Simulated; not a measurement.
**SnSe2: computed property card**

SnSe$_{2}$:
```yaml
crystal:
  lattice:
    - [3.82904, 0.00000, 0.00000]
    - [-1.91452, 3.31604, 0.00000]
    - [0.00000, 0.00000, 6.28496]
  atoms:
    - { symbol: Sn, position: [0.00000, 0.00000, 0.00000] }
    - { symbol: Se, position: [0.33333, 0.66667, 0.25038] }
    - { symbol: Se, position: [0.66667, 0.33333, 0.74962] }
```

Space group P-3m1 (No. 164), CdI2 type; conventional cell a = b = 3.8290 Å, c = 6.2850 Å, α = β = 90.00°, γ = 120.00°.

Method: DFT-r²SCAN+D4 with PAW potentials. The cell and atoms are relaxed at this level. Other levels are named where they apply.

Cell and energy:

- Volume per atom = 26.60 Å³
- Density = 5.76 g/cm³
- Formation energy from the elements (no fitted shifts) = -438 meV/atom

Electronic structure:

* **Band gap**: 0.96 eV (indirect)
* **Valence-band maximum**: off the standard path, at k = (0.000, 0.154, -0.138) in fractions of the reciprocal vectors
* **Conduction-band minimum**: off the standard path, at k = (0.000, -0.461, -0.346) in fractions of the reciprocal vectors
* **Smallest direct gap on the standard path**: 1.49 eV
* **Electron effective mass**: 0.20, 0.45, 0.63 mₑ (principal values)
* **Electron effective mass with spin–orbit coupling**: 0.20, 0.45, 0.64 mₑ (principal values)
* **Hole effective mass**: 0.18, 1.1, 3.1 mₑ (principal values)
* **Hole effective mass with spin–orbit coupling**: 0.32, 0.66, 1.7 mₑ (principal values)
* **HSE06 gap on the r²SCAN+D4 cell**: 1.30 eV
* **Gap with spin–orbit coupling**: 0.89 eV

Mechanics:

Bulk modulus (Birch–Murnaghan fit): 21.7 GPa
Pressure derivative B′: 11.9

Charges:

* **Bader charges**: Sn +1.38, Se -0.69 e

Measured values beside these (the calculation is for a static lattice, so differences also hold thermal and zero-point effects unless the basis says static lattice):

```tsv
quantity	measured	r²SCAN+D4	basis and source
gap (eV)	0.98	0.96 (0.89 with spin–orbit coupling); HSE06 1.30	indirect; temperature not stated; as given in Joseph M. Gonzalez, Ivan I. Oleynik, Physical review. B. (2016), arXiv:1609.04381
c (Å)	6.140	6.285	temperature not stated; as given in Joseph M. Gonzalez, Ivan I. Oleynik, Physical review. B. (2016), arXiv:1609.04381
ΔH_f (eV/atom)	-0.43	-0.44	room temperature; 298 K; as given in Yubo Zhang, Daniil A. Kitchaev, Julia Yang et al., npj Computational Materials (2018), doi:10.1038/s41524-018-0065-z
```

The r²SCAN+D4 relaxation kept the symmetry of its start. The references are the lowest solids computed at this level, not always the standard phases. Spin–orbit coupling is left out wherever it is not named.

Potentials: the later of the program's two PAW sets.
